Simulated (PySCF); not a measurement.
## C4H4O2: calculation against experiment

**Measured values to compare with.**

From NIST CCCBDB Release 22 (SRD 101), experimental dipoles, for the gas: dipole moment (dielectric constant and refractivity) 3.53 D.

From NIST CCCBDB Release 22 (SRD 101), experimental polarizabilities, for the gas: mean polarisability 8 Å³.

The runs below try to reproduce these values; the comparison stands at the end.

C4H4O2.
Numbering: `[CH2:1]=[C:2]1[CH2:3][C:4](=[O:5])[O:6]1` (hydrogens: H7, H8 on C1; H9, H10 on C3)

Geometry (PBE0-D3(BJ)/def2-TZVP, Å), atoms numbered from 1 in this order:
```xyz
10
C4H4O2 angstrom
C      1.591   -0.759    0.295
C      0.460   -0.099    0.179
C     -0.831   -0.155   -0.583
C     -1.132    1.103    0.215
O     -1.989    1.903    0.342
O      0.087    1.059    0.872
H      2.361   -0.429    0.979
H      1.759   -1.645   -0.301
H     -0.774   -0.005   -1.661
H     -1.490   -0.993   -0.354
```

The PySCF runs (gas phase, on this PBE0-D3(BJ)/def2-TZVP geometry; no spin–orbit coupling):

| level | job | basis functions | wall time |
| --- | --- | --- | --- |
| PBE0-D3(BJ)/def2-TZVP, grid level 2 | geometry optimisation from a GFN2-xTB start shaken at random | 210 | 1.7 min |
| PBE0/pcSseg-2 | shieldings, ring-centre shieldings, charges and field gradients | 272 | 26 s |
| CAM-B3LYP/aug-cc-pVTZ | 10 singlets by full TDDFT, 4 Tamm–Dancoff triplets, polarisability | 368 | 64 s |
| PBE0/aug-cc-pVTZ | 10 singlets by full TDDFT, 4 Tamm–Dancoff triplets, polarisability, dynamic polarisability | 368 | 59 s |
| wB97X-D/aug-cc-pVTZ | 10 singlets by full TDDFT, 4 Tamm–Dancoff triplets, polarisability, ΔSCF ions | 368 | 2.8 min |

Hardware: Arm Neoverse V1, one thread (shared host).

Results beside the measurements:

**Dipole moment.** Measured: 3.53 D (NIST CCCBDB Release 22 (SRD 101), experimental dipoles).

```csv
level,computed (D),computed − measured (D),% (from the printed values)
PBE0-D3(BJ)/def2-TZVP,3.51,-0.02,-1
PBE0/pcSseg-2,3.60,+0.07,+2
CAM-B3LYP/aug-cc-pVTZ,3.67,+0.14,+4
PBE0/aug-cc-pVTZ,3.55,+0.02,+1
wB97X-D/aug-cc-pVTZ,3.58,+0.05,+1
```

The computed dipoles belong to one fixed geometry; measured ones are averaged over vibrations unless marked μe. Magnitudes are compared, not signs.

**Mean polarisability.** Measured: 8 Å³ (NIST CCCBDB Release 22 (SRD 101), experimental polarizabilities).

```tsv
level	computed (Å³)	computed − measured (Å³)	% (from the printed values)
CAM-B3LYP/aug-cc-pVTZ	8.01	+0.01	0
PBE0/aug-cc-pVTZ	8.03	+0.03	0
wB97X-D/aug-cc-pVTZ	8.01	+0.01	0
```

All 3 levels lie above the measurement. The computed values are static and purely electronic, with core orbitals frozen in the response (1 au = 0.148185 Å³). The table of measured values doesn't say here whether a value is static or optical, or holds a vibrational part.

The geometry is computed, not the measured one. Where a level misses, the cause wasn't examined.
